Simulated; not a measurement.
# Property card for BAs

BAs:
```cif
data_As4B4
_chemical_formula_sum 'B4 As4'
_space_group_name_H-M_alt 'F-43m'
_space_group_IT_number 216
_space_group_name_Hall 'F -4 2 3'
_cell_length_a 4.77111
_cell_length_b 4.77111
_cell_length_c 4.77111
_cell_angle_alpha 90.000
_cell_angle_beta 90.000
_cell_angle_gamma 90.000
loop_
_atom_site_label
_atom_site_type_symbol
_atom_site_symmetry_multiplicity
_atom_site_Wyckoff_symbol
_atom_site_fract_x
_atom_site_fract_y
_atom_site_fract_z
_atom_site_occupancy
B1 B 4 c 0.25000 0.25000 0.25000 1
As1 As 4 a 0.00000 0.00000 0.00000 1
```
(The calculation used a cell of 2 atoms; values per cell refer to that cell.)

Space group F-43m (No. 216), zinc blende; conventional cell a = 4.7711 Å, b = 4.7711 Å, c = 4.7711 Å, α = 90.00°, β = 90.00°, γ = 90.00°.

Method: DFT-HSE06 with PAW potentials. Geometry: relaxed at this level of theory. Other levels are named where they apply.

### Cell and energy

| Property | Value |
|---|---|
| Volume per atom | 13.58 Å³ |
| Density | 5.24 g/cm³ |

### Electronic structure

| Property | Value |
|---|---|
| Band gap | 1.82 eV (indirect) |
| Valence-band maximum | at Γ |
| Conduction-band minimum | on the Γ–X line, 80 % of the way from Γ (6 equivalent valleys) |
| Smallest direct gap on the standard path | 4.12 eV |
| Gap with spin–orbit coupling | 1.75 eV (at the special points and the edges found without it) |

### Mechanics

| Property | Result |
|---|---|
| Bulk modulus (Birch–Murnaghan fit) | 146 GPa |
| Pressure derivative B′ | 4.0 |

### Charges

| Property | Result |
|---|---|
| Bader charges | B +0.20, As -0.20 e |

Measured values beside these (the calculation is for a static lattice, so differences also hold thermal and zero-point effects unless the basis says static lattice):

```tsv
quantity	measured	HSE06	basis and source
gap (eV)	1.82	1.82 (1.75 with spin–orbit coupling)	indirect, absorption edge; room temperature; sources disagree; as given in Joon Sang Kang, Man Li, Huan Wu et al., Applied Physics Letters (2019), arXiv:1911.11281
a (Å)	4.777	4.771	room temperature; as given in M J Lucero, T M Henderson, G E Scuseria, Journal of Physics Condensed Matter (2012), arXiv:1111.4515
B₀ (GPa)	142	146	temperature not stated; as given in PMC11618452 (zinc blende boron arsenide), quoting Tian et al.
```

The HSE06 relaxation kept the symmetry of its start. The hybrid was solved on a coarse mesh, the path and, where they were found, the r²SCAN edge points; its band edges are the extreme levels among these. Spin–orbit coupling is left out wherever it is not named.

Potentials: the earlier of the program's two PAW sets. The files were generated under PBE; for other functionals the program regenerates the frozen cores, and for LDA and PBEsol the local potential too.
